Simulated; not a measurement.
We consider rock-salt CaTe, described by r²SCAN50 (plane waves, PAW).

Numerical settings: plane-wave cutoff 520 eV, 8×8×8 k mesh, Fermi–Dirac smearing 0.01 eV, scalar-relativistic PAW data made under PBE.

Energies at three volumes about the minimum:

```csv
V (Å³/atom),E − E_lowest (meV/atom)
31.298,4.17
32.305,0.00
33.112,2.64
```

**Question.** Fit a parabola by hand: where is the minimum, what lattice constant follows, and what is the bulk modulus?

**Answer.** Slopes: (0.00 − 4.17)/(32.305 − 31.298) = -4.141 and (2.64 − 0.00)/(33.112 − 32.305) = 3.271 meV/Å³. Curvature E″ = 2 × (3.271 − (-4.141))/(33.112 − 31.298) = 8.172 meV/Å⁶. From the middle of the first interval, the slope vanishes at V0 = 31.8015 − (-4.141)/8.172 = 32.308 Å³/atom. B = V0 E″ = 32.308 × 8.172 meV/Å³ × 0.1602 GPa per meV/Å³ = 42.3 GPa. With 8 atoms in the cube, a = (8 × 32.308)^(1/3) = 6.370 Å. The full Birch–Murnaghan fit to all volumes gives V0 = 32.287 Å³/atom and B0 = 41.8 GPa.

Measured, for comparison: bulk modulus 41.8 GPa (temperature not stated, not corrected to a static lattice; as tabulated in Roshan et al. (2021), arXiv:2110.13857); lattice constant a 6.348 Å (room temperature, not corrected to a static lattice; as tabulated in Lucero et al. (2012), arXiv:1111.4515). Computed (rounded) less measured: bulk modulus 0.0 %.

The program is a first-principles code.
